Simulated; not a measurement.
Spinel CdIn2S4, treated with r²SCAN (PAW).

Settings: plane-wave cutoff 560 eV, 6×6×6 k mesh, Fermi–Dirac smearing 0.01 eV, scalar-relativistic PAW data made under PBE.

Shape and atoms are relaxed at each volume.

Pressure at four volumes; x = ln(V/23.236 Å³). One pressure is withheld.

```
V (Å³/atom)        x  P (GPa)
-----------  -------  -------
22.306       -0.0408     3.31
23.236        0.0000     0.01
23.700        0.0198    -1.39
24.165        0.0392        ?
```

Pass a parabola P(x) through the three rows shown, estimate the bulk modulus and its pressure derivative near zero pressure, and predict the withheld pressure.

Slopes between the rows: (0.01 − (3.31))/(0.0000 − (-0.0408)) = -80.88 and (-1.39 − (0.01))/(0.0198 − (0.0000)) = -70.71 GPa. Their difference over the span 0.0606 is c = 10.17/0.0606 = 167.8 GPa, so P(x) = 3.31 + (-80.88)(x − (-0.0408)) + 167.8 (x − (-0.0408))(x − (0.0000)). At the middle row B = −dP/dx = −[-80.88 + 167.8 × 0.0408] = 74.0 GPa, and B′ = dB/dP = 2c/B = 4.5. At x = 0.0392 the parabola gives -2.63 GPa; the run gives -2.63 GPa. The Birch–Murnaghan fit to the energies at all volumes has B0 = 73.6 GPa and B′ = 4.6.

Measured, for comparison: bulk modulus 78 GPa (temperature not stated, not corrected to a static lattice, high-pressure X-ray diffraction (their note d); as tabulated in Krasnenko and Brik (2014), arXiv:1310.3228). Computed less measured: bulk modulus -6 %.

Spin–orbit coupling is not included.
